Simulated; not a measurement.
# BSi (doublet): one geometry, many settings at distance Si1–B2 = 2.370 Å

What do other methods and options give for BSi (doublet) at this geometry, and how long do they take?

Program: an electronic-structure code, Gaussian basis. Level of theory: the settings change from run to run. These are calculated values, not measurements.

26 further runs of the same task are left out: 5 for a known fault of the program, 17 that didn't finish, 4 set aside as unsound or not needed.

## 1. What is computed

The geometry derives from a PBE0/def2-TZVP stationary point (not a proven minimum). One bond is set to the value named and the two fragments are kept rigid.

2 atoms, charge 0, spin multiplicity 2.

Atoms are counted from 1 here; the program's logs count them from 0.

No contacts short enough for the rule that draws bonds.

## 2. CASSCF(3,8)/6-31G*

Input file in.yaml:

```yaml
crystal:
  periodic: [false, false, false]
  atoms:
    - {symbol: Si, position_ang: [0.000000, 0.000000, 0.000000]}
    - {symbol: B, position_ang: [0.000000, 0.000000, 2.370000]}
basis:
  gaussian: {orbitals: "6-31G*"}
magnetization: {spin_polarized: false, initial_magnetization: 1}
correlation: {active_space: {window: {electrons: 3, orbitals: 8}}}
accuracy: high
scf: {lower_state_search: off}
```

Launch:

```console
> dft run in.yaml --threads 1 --pin off --events-out ev --progress --plain --max-ram 2393MiB
```

The log of the run:

```text
Functional definition: HF
  name "HF"
  cite "Fock, Z. Phys. 61, 126 (1930) doi:10.1007/BF01340294"
  parent pbe
  exchange = exact_x
  correlation = 0
these checks for a lower state are left out or cut short: stability, starts, cluster_reference, orbital_swaps, neighbouring_geometries, increment
591 factors; integrals over basis functions are off by at most 3.5e-9 eV
mean field evaluation 1: about -8524.3218 eV, gradient 1.2e1 eV
mean field evaluation 2: about -8524.3325 eV, gradient 1.2e1 eV
mean field evaluation 4: about -8525.4430 eV, gradient 1.4e0 eV
mean field evaluation 8: about -8525.4662 eV, gradient 3.4e-1 eV
mean field evaluation 16: about -8525.5429 eV, gradient 4.7e-1 eV
mean field evaluation 32: about -8527.1421 eV, gradient 2.1e-7 eV
mean field -8527.14209464 eV, -313.3666920735 hartree, gradient 7.0e-8 eV, S^2 0.750000; 0 other end points of the search recorded, 0 dependent functions left out
reference -8527.14209464 eV, -313.3666920735 hartree; 10, 9 occupied and 24, 25 virtual orbitals, 591 factors
state -8528.40389715 eV, -313.4130624603 hartree
Total energy: -8528.40389715 eV, -313.4130624603 hartree
Checks for a lower state left out: stability, starts, cluster_reference, orbital_swaps, neighbouring_geometries, increment
```

Wall time 1.2 s (1 thread of Arm Neoverse V1, shared host).

From the report: 224 determinants; active occupations 1.86, 1.00, 0.07, 0.06, 0.01, 0.00, 0.00, 0.00.

## 3. CASCI(7,5)/cc-pVDZ

Input file in.yaml:

```yaml
crystal:
  periodic: [false, false, false]
  atoms:
    - {symbol: Si, position_ang: [0.000000, 0.000000, 0.000000]}
    - {symbol: B, position_ang: [0.000000, 0.000000, 2.370000]}
basis:
  gaussian: {orbitals: cc-pVDZ}
magnetization: {spin_polarized: false, initial_magnetization: 1}
correlation: {active_space: {window: {electrons: 7, orbitals: 5}, fixed_orbitals: true}}
```

Launched as before.

The log of the run:

```text
Functional definition: HF
  name "HF"
  cite "Fock, Z. Phys. 61, 126 (1930) doi:10.1007/BF01340294"
  parent pbe
  exchange = exact_x
  correlation = 0
318 factors; integrals over basis functions are off by at most 1.4e-3 eV
mean field evaluation 1: about -8525.5914 eV, gradient 8.1e0 eV
mean field evaluation 2: about -8525.6317 eV, gradient 8.1e0 eV
mean field evaluation 4: about -8526.1625 eV, gradient 1.0e0 eV
mean field evaluation 8: about -8526.1881 eV, gradient 3.9e-1 eV
mean field evaluation 16: about -8526.2666 eV, gradient 4.2e-1 eV
mean field evaluation 32: about -8526.2967 eV, gradient 5.8e-1 eV
mean field evaluation 64: about -8526.2117 eV, gradient 2.5e0 eV
mean field evaluation 96: about -8527.2417 eV, gradient 3.0e-5 eV
mean field evaluation 128: about -8527.7207 eV, gradient 1.8e0 eV
mean field evaluation 160: about -8527.8258 eV, gradient 7.0e-1 eV
mean field -8527.84884082 eV, -313.3926645164 hartree, gradient 1.5e-6 eV, S^2 0.750000; 13 other end points of the search recorded, 0 dependent functions left out
reference -8527.84884082 eV, -313.3926645164 hartree; 10, 9 occupied and 22, 23 virtual orbitals, 318 factors
state -8527.97680945 eV, -313.3973672768 hartree
Total energy: -8527.97680945 eV, -313.3973672768 hartree
```

Wall time 0.69 s (1 thread of Arm Neoverse V1, shared host).

From the report: 13 determinants; active occupations 2.00, 1.99, 1.99, 1.00, 0.02.

## 4. MRCISD+Q(5,5)/cc-pVDZ

Input file in.yaml:

```yaml
crystal:
  periodic: [false, false, false]
  atoms:
    - {symbol: Si, position_ang: [0.000000, 0.000000, 0.000000]}
    - {symbol: B, position_ang: [0.000000, 0.000000, 2.370000]}
basis:
  gaussian: {orbitals: cc-pVDZ, point_charges: [{charge: 1.00, position_ang: [3.437, -0.026, -0.186]}]}
magnetization: {spin_polarized: false, initial_magnetization: 1}
correlation: {method: fic_mrcisd_q, electrons: valence, active_space: {window: {electrons: 5, orbitals: 5}}}
```

The command is unchanged.

The log of the run:

```text
Functional definition: HF
  name "HF"
  cite "Fock, Z. Phys. 61, 126 (1930) doi:10.1007/BF01340294"
  parent pbe
  exchange = exact_x
  correlation = 0
318 factors; integrals over basis functions are off by at most 1.4e-3 eV
mean field evaluation 1: about -8525.8416 eV, gradient 1.2e1 eV
mean field evaluation 2: about -8525.8854 eV, gradient 1.2e1 eV
mean field evaluation 4: about -8526.9693 eV, gradient 1.4e0 eV
mean field evaluation 8: about -8527.0314 eV, gradient 7.7e-1 eV
mean field evaluation 16: about -8527.6927 eV, gradient 1.1e-1 eV
mean field evaluation 32: about -8524.5452 eV, gradient 1.6e1 eV
mean field evaluation 64: about -8528.1266 eV, gradient 6.1e-1 eV
mean field evaluation 96: about -8527.1419 eV, gradient 4.5e-1 eV
mean field evaluation 128: about -8527.3014 eV, gradient 7.4e0 eV
mean field evaluation 160: about -8525.5832 eV, gradient 1.5e1 eV
mean field evaluation 192: about -8526.8281 eV, gradient 1.6e-3 eV
mean field evaluation 224: about -8527.3674 eV, gradient 1.2e0 eV
mean field -8528.13284816 eV, -313.4031015938 hartree, gradient 1.3e-6 eV, S^2 0.750000; 13 other end points of the search recorded, 0 dependent functions left out
reference -8528.13284816 eV, -313.4031015938 hartree; 10, 9 occupied and 22, 23 virtual orbitals, 318 factors
state -8529.59779038 eV, -313.4569372276 hartree
contracted CI cycle   1: correlation 0.00000000 eV, 0.0000000000 hartree, residual 1.02e1 eV
contracted CI cycle   2: correlation -2.73610003 eV, -0.1005498214 hartree, residual 2.39e0 eV
contracted CI cycle   3: correlation -2.90191371 eV, -0.1066433620 hartree, residual 9.38e-1 eV
contracted CI cycle   4: correlation -2.92783886 eV, -0.1075960935 hartree, residual 4.41e-1 eV
contracted CI cycle   5: correlation -2.93354014 eV, -0.1078056117 hartree, residual 2.05e-1 eV
contracted CI cycle   6: correlation -2.93499095 eV, -0.1078589280 hartree, residual 1.10e-1 eV
contracted CI cycle   7: correlation -2.93548990 eV, -0.1078772640 hartree, residual 7.04e-2 eV
contracted CI cycle   8: correlation -2.93570912 eV, -0.1078853203 hartree, residual 4.89e-2 eV
contracted CI cycle   9: correlation -2.93580913 eV, -0.1078889955 hartree, residual 3.03e-2 eV
contracted CI cycle  10: correlation -2.93584040 eV, -0.1078901446 hartree, residual 1.54e-2 eV
contracted CI cycle  11: correlation -2.93584754 eV, -0.1078904070 hartree, residual 7.03e-3 eV
contracted CI cycle  12: correlation -2.93584902 eV, -0.1078904616 hartree, residual 3.14e-3 eV
contracted CI cycle  13: correlation -2.93584932 eV, -0.1078904724 hartree, residual 1.37e-3 eV
contracted CI cycle  14: correlation -2.93584937 eV, -0.1078904744 hartree, residual 5.90e-4 eV
state -8529.59779038 eV, -313.4569372276 hartree; corrected -8532.82574792 eV, -313.5755624790 hartree
state -8529.21290903 eV, -313.4427930986 hartree
contracted CI cycle   1: correlation 0.00000000 eV, 0.0000000000 hartree, residual 1.04e1 eV
contracted CI cycle   2: correlation -2.91298630 eV, -0.1070502720 hartree, residual 2.55e0 eV
contracted CI cycle   3: correlation -3.11181778 eV, -0.1143571941 hartree, residual 9.11e-1 eV
contracted CI cycle   4: correlation -3.13885321 eV, -0.1153507280 hartree, residual 3.67e-1 eV
contracted CI cycle   5: correlation -3.14328522 eV, -0.1155136013 hartree, residual 1.62e-1 eV
contracted CI cycle   6: correlation -3.14415024 eV, -0.1155453903 hartree, residual 8.35e-2 eV
contracted CI cycle   7: correlation -3.14441393 eV, -0.1155550805 hartree, residual 5.28e-2 eV
contracted CI cycle   8: correlation -3.14452924 eV, -0.1155593182 hartree, residual 3.31e-2 eV
contracted CI cycle   9: correlation -3.14456961 eV, -0.1155608019 hartree, residual 1.80e-2 eV
contracted CI cycle  10: correlation -3.14458100 eV, -0.1155612202 hartree, residual 8.29e-3 eV
contracted CI cycle  11: correlation -3.14458346 eV, -0.1155613106 hartree, residual 3.86e-3 eV
contracted CI cycle  12: correlation -3.14458402 eV, -0.1155613312 hartree, residual 2.00e-3 eV
contracted CI cycle  13: correlation -3.14458417 eV, -0.1155613368 hartree, residual 1.05e-3 eV
state -8529.21290903 eV, -313.4427930986 hartree; corrected -8532.71521672 eV, -313.5715005323 hartree
state -8529.59779038 eV, -313.4569372276 hartree; corrected -8532.82574792 eV, -313.5755624790 hartree
Total energy: -8532.82574792 eV, -313.5755624790 hartree
```

It took 2 s on 1 thread of Arm Neoverse V1, shared host.

From the report: 100 determinants; active occupations 1.94, 1.85, 1.00, 0.16, 0.05.

## 5. HF/6-31G

Input file in.yaml:

```yaml
crystal:
  periodic: [false, false, false]
  atoms:
    - {symbol: Si, position_ang: [0.000000, 0.000000, 0.000000]}
    - {symbol: B, position_ang: [0.000000, 0.000000, 2.370000]}
basis:
  gaussian: {orbitals: 6-31G, point_charges: [{charge: -1.00, position_ang: [3.521, 0.871, 0.384]}]}
magnetization: {spin_polarized: false, initial_magnetization: 1}
hamiltonian: {xc: hf}
output: {forces: true, orbitals: {seedname: orbitals}}
```

Same command.

The log of the run:

```text
Functional definition: HF
  name "HF"
  cite "Fock, Z. Phys. 61, 126 (1930) doi:10.1007/BF01340294"
  parent pbe
  exchange = exact_x
  correlation = 0
266 factors; integrals over basis functions are off by at most 1.3e-4 eV
mean field evaluation 1: about -8527.0186 eV, gradient 4.9e0 eV
mean field evaluation 2: about -8527.0341 eV, gradient 5.0e0 eV
mean field evaluation 4: about -8527.3881 eV, gradient 8.6e-1 eV
mean field evaluation 8: about -8527.4140 eV, gradient 9.1e-2 eV
mean field evaluation 16: about -8527.4141 eV, gradient 6.9e-6 eV
mean field evaluation 32: about -8527.3927 eV, gradient 3.4e-1 eV
mean field evaluation 64: about -8527.4005 eV, gradient 5.0e-1 eV
mean field evaluation 96: about -8525.7049 eV, gradient 1.7e0 eV
mean field evaluation 128: about -8527.0446 eV, gradient 2.5e-1 eV
mean field evaluation 160: about -8525.0606 eV, gradient 7.5e-1 eV
mean field -8527.41413899 eV, -313.3766895190 hartree, gradient 6.9e-6 eV, S^2 0.750000; 3 other end points of the search recorded, 0 dependent functions left out
the calculation of the forces begins
reference -8527.41413899 eV, -313.3766895190 hartree; 10, 9 occupied and 12, 13 virtual orbitals, 266 factors
Total energy: -8527.41413899 eV, -313.3766895190 hartree
Atom 0 at     0.000000     0.000000     0.000000 Å, force     0.373784     0.092463     0.954278 eV/Å
Atom 1 at     0.000000     0.000000     2.370000 Å, force     0.097244     0.024056    -0.968363 eV/Å
Dipole moment:     0.314268     0.077741    -0.180505 e Å
```

Run time: 0.33 s. Hardware: 1 thread of Arm Neoverse V1, shared host.

## 6. CCSD on ROHF/6-31++G**

Input file in.yaml:

```yaml
crystal:
  periodic: [false, false, false]
  atoms:
    - {symbol: Si, position_ang: [0.000000, 0.000000, 0.000000]}
    - {symbol: B, position_ang: [0.000000, 0.000000, 2.370000]}
basis:
  gaussian: {orbitals: "6-31++G**"}
magnetization: {spin_polarized: false, initial_magnetization: 1}
correlation: {method: ccsd, electrons: outside_noble_gas}
scf: {lower_state_search: full}
output: {forces: true}
```

Launched as before.

The log of the run:

```text
Functional definition: HF
  name "HF"
  cite "Fock, Z. Phys. 61, 126 (1930) doi:10.1007/BF01340294"
  parent pbe
  exchange = exact_x
  correlation = 0
352 factors; integrals over basis functions are off by at most 9.1e-4 eV
mean field evaluation 1: about -8525.1525 eV, gradient 6.4e0 eV
mean field evaluation 2: about -8525.1664 eV, gradient 6.4e0 eV
mean field evaluation 4: about -8525.5758 eV, gradient 1.1e0 eV
mean field evaluation 8: about -8525.6041 eV, gradient 4.5e-1 eV
mean field evaluation 16: about -8525.6846 eV, gradient 4.2e-1 eV
mean field evaluation 32: about -8525.7103 eV, gradient 5.9e-1 eV
mean field evaluation 64: about -8525.5764 eV, gradient 1.7e-1 eV
mean field evaluation 96: about -8525.5102 eV, gradient 1.0e1 eV
mean field evaluation 128: about -8527.2942 eV, gradient 3.1e-6 eV
mean field evaluation 160: about -8527.1623 eV, gradient 1.8e0 eV
mean field evaluation 192: about -8527.2928 eV, gradient 2.2e-1 eV
mean field evaluation 224: about -8526.7461 eV, gradient 4.8e0 eV
mean field evaluation 256: about -8527.2733 eV, gradient 6.9e-1 eV
mean field evaluation 288: about -8527.2938 eV, gradient 2.1e-1 eV
mean field evaluation 320: about -8525.6087 eV, gradient 1.3e0 eV
mean field evaluation 352: about -8527.2941 eV, gradient 5.5e-2 eV
mean field evaluation 384: about -8526.6724 eV, gradient 8.0e-1 eV
mean field evaluation 416: about -8523.1161 eV, gradient 4.7e0 eV
mean field evaluation 448: about -8524.5826 eV, gradient 1.3e-3 eV
mean field evaluation 480: about -8521.4954 eV, gradient 9.2e-2 eV
mean field evaluation 512: about -8523.1532 eV, gradient 1.0e1 eV
mean field evaluation 544: about -8526.5858 eV, gradient 1.5e0 eV
mean field evaluation 576: about -8526.6926 eV, gradient 8.2e-3 eV
mean field evaluation 608: about -8524.5826 eV, gradient 1.5e-2 eV
mean field evaluation 640: about -8523.9060 eV, gradient 7.8e-2 eV
mean field evaluation 672: about -8525.6940 eV, gradient 2.5e-6 eV
mean field evaluation 704: about -8527.2938 eV, gradient 1.4e-1 eV
mean field evaluation 736: about -8526.6871 eV, gradient 2.9e-1 eV
mean field evaluation 768: about -8523.9140 eV, gradient 5.3e0 eV
mean field evaluation 800: about -8523.9801 eV, gradient 9.8e0 eV
mean field evaluation 832: about -8524.5826 eV, gradient 2.1e-3 eV
mean field evaluation 864: about -8525.6470 eV, gradient 8.5e0 eV
mean field evaluation 896: about -8526.6925 eV, gradient 3.6e-2 eV
mean field evaluation 928: about -8526.6926 eV, gradient 2.1e-2 eV
mean field evaluation 960: about -8523.9052 eV, gradient 4.3e-1 eV
mean field evaluation 992: about -8524.5652 eV, gradient 7.8e-1 eV
mean field evaluation 1024: about -8523.2033 eV, gradient 3.3e0 eV
mean field -8527.29418374 eV, -313.3722812450 hartree, gradient 1.7e-6 eV, S^2 0.750000; 23 other end points of the search recorded, 0 dependent functions left out
mean field evaluation 1056: about -8526.5809 eV, gradient 2.3e0 eV
mean field evaluation 1088: about -8521.3778 eV, gradient 1.2e1 eV
mean field evaluation 1120: about -8526.3115 eV, gradient 4.9e0 eV
mean field evaluation 1152: about -8527.1282 eV, gradient 2.0e0 eV
mean field evaluation 1184: about -8527.4811 eV, gradient 2.5e0 eV
mean field evaluation 1216: about -8528.0353 eV, gradient 4.6e-2 eV
mean field evaluation 1248: about -8527.3772 eV, gradient 3.8e-2 eV
mean field evaluation 1280: about -8527.1813 eV, gradient 1.9e-1 eV
mean field evaluation 1312: about -8525.6585 eV, gradient 4.1e-1 eV
mean field evaluation 1344: about -8525.6110 eV, gradient 3.3e-2 eV
mean field evaluation 1376: about -8526.4223 eV, gradient 1.6e0 eV
mean field evaluation 1408: about -8528.0123 eV, gradient 4.1e-2 eV
mean field evaluation 1440: about -8527.1975 eV, gradient 3.0e0 eV
mean field evaluation 1472: about -8527.7378 eV, gradient 7.5e-2 eV
mean field evaluation 1504: about -8527.9386 eV, gradient 2.1e0 eV
mean field evaluation 1536: about -8527.7962 eV, gradient 2.7e-1 eV
mean field evaluation 1568: about -8527.5114 eV, gradient 8.9e-1 eV
mean field evaluation 1600: about -8528.0350 eV, gradient 1.1e-1 eV
mean field evaluation 1632: about -8527.8030 eV, gradient 2.4e-6 eV
mean field evaluation 1664: about -8522.5199 eV, gradient 3.8e-2 eV
mean field evaluation 1696: about -8522.4343 eV, gradient 7.0e-1 eV
mean field evaluation 1728: about -8527.6951 eV, gradient 7.6e-1 eV
determinant -8527.29418374 eV, -313.3722812450 hartree, with singles and doubles -8531.32972562 eV, -313.5205846736 hartree
determinant -8526.69258406 eV, -313.3501728645 hartree, with singles and doubles -8531.09487877 eV, -313.5119542109 hartree
determinant -8525.72865603 eV, -313.3147491628 hartree, with singles and doubles -8530.50549028 eV, -313.4902945835 hartree
determinant -8525.69402052 eV, -313.3134763312 hartree, with singles and doubles -8530.69012936 eV, -313.4970799446 hartree
determinant -8525.57534184 eV, -313.3091149702 hartree, with singles and doubles -8530.59577729 eV, -313.4936125697 hartree
determinant -8524.58263302 eV, -313.2726335938 hartree, with singles and doubles -8528.57366094 eV, -313.4193011646 hartree
determinant -8523.90600100 eV, -313.2477678259 hartree, with singles and doubles -8528.30266699 eV, -313.4093423206 hartree
determinant -8527.29418374 eV, -313.3722812450 hartree, with singles and doubles -8531.32943456 eV, -313.5205739773 hartree
determinant -8526.69258406 eV, -313.3501728645 hartree, with singles and doubles -8531.09275186 eV, -313.5118760484 hartree
unrestricted determinant -8528.03560243 eV, -313.3995278791 hartree, S^2 1.8578
6 core orbitals not correlated: weight in the atoms' cores, before any rotation towards them, 1.000 or more for the frozen orbitals, at most 0.000 for the correlated occupied ones
reference -8527.29418374 eV, -313.3722812450 hartree; 4, 3 occupied and 32, 33 virtual orbitals, 352 factors
second order -2.90189998 eV of doubles, -0.04366895 eV of singles
cycle   1  -4.03525287 eV  change   -2.1e-6 eV  update   4.1e-6
cycle   2  -4.03525622 eV  change   -3.4e-6 eV  update   3.2e-6
cycle   3  -4.03525646 eV  change   -2.4e-7 eV  update   1.6e-6
cycle   4  -4.03525564 eV  change    8.2e-7 eV  update   6.1e-7
cycle   5  -4.03525530 eV  change    3.4e-7 eV  update   3.2e-7
the calculation of the forces begins
Total energy: -8531.32943905 eV, -313.5205741422 hartree
Atom 0 at     0.000000     0.000000     0.000000 Å, force    -0.000000     0.000000     1.186166 eV/Å
Atom 1 at     0.000000     0.000000     2.370000 Å, force    -0.000000    -0.000000    -1.186166 eV/Å
Dipole moment:     0.000000    -0.000000    -0.208939 e Å
```

Run time: 9 s. Hardware: 1 thread of Arm Neoverse V1, shared host.

From the report: correlation -4.0353 eV; T1 0.033; largest double amplitude 0.09.

## 7. NEVPT4(SD)(1,3)/STO-3G

Input file in.yaml:

```yaml
crystal:
  periodic: [false, false, false]
  atoms:
    - {symbol: Si, position_ang: [0.000000, 0.000000, 0.000000]}
    - {symbol: B, position_ang: [0.000000, 0.000000, 2.370000]}
basis:
  gaussian: {orbitals: STO-3G, point_charges: [{charge: -1.00, position_ang: [3.336, -0.205, -0.034]}]}
magnetization: {spin_polarized: false, initial_magnetization: 1}
correlation: {method: fic_nevpt4_sd, electrons: valence, active_space: {window: {electrons: 1, orbitals: 3}, states: [{multiplicity: 2, weights: [0.5, 1]}]}}
```

Launched as before.

The log of the run:

```text
Functional definition: HF
  name "HF"
  cite "Fock, Z. Phys. 61, 126 (1930) doi:10.1007/BF01340294"
  parent pbe
  exchange = exact_x
  correlation = 0
215 factors; integrals over basis functions are off by at most 3.2e-8 eV
mean field evaluation 1: about -8425.5063 eV, gradient 6.2e0 eV
mean field evaluation 2: about -8425.5116 eV, gradient 6.1e0 eV
mean field evaluation 4: about -8426.2273 eV, gradient 2.9e0 eV
mean field evaluation 8: about -8426.4407 eV, gradient 3.4e-3 eV
mean field evaluation 16: about -8426.4397 eV, gradient 2.4e-1 eV
mean field evaluation 32: about -8424.5833 eV, gradient 5.4e-4 eV
mean field evaluation 64: about -8426.1918 eV, gradient 3.9e-1 eV
mean field -8426.44073146 eV, -309.6659852343 hartree, gradient 5.9e-6 eV, S^2 0.750000; 9 other end points of the search recorded, 0 dependent functions left out
reference -8426.44073146 eV, -309.6659852343 hartree; 10, 9 occupied and 4, 5 virtual orbitals, 215 factors
state -8426.43676026 eV, -309.6658392958 hartree
state -8426.11527402 eV, -309.6540248940 hartree
state -8426.43676026 eV, -309.6658392958 hartree; corrected -8428.45899640 eV, -309.7401551029 hartree
state -8426.11527402 eV, -309.6540248940 hartree; corrected -8428.15874151 eV, -309.7291209395 hartree
WARN: 1 active orbitals are nearly empty or full. The corrections depend on them more than the energy does, and are more stable in an active space without them
Total energy: -8428.25882648 eV, -309.7327989940 hartree
```

Run time: 0.33 s. Hardware: 1 thread of Arm Neoverse V1, shared host.

From the report: 3 determinants; active occupations (of the averaged states) 0.67, 0.33, 0.00. 

[end of part 1 of 2]
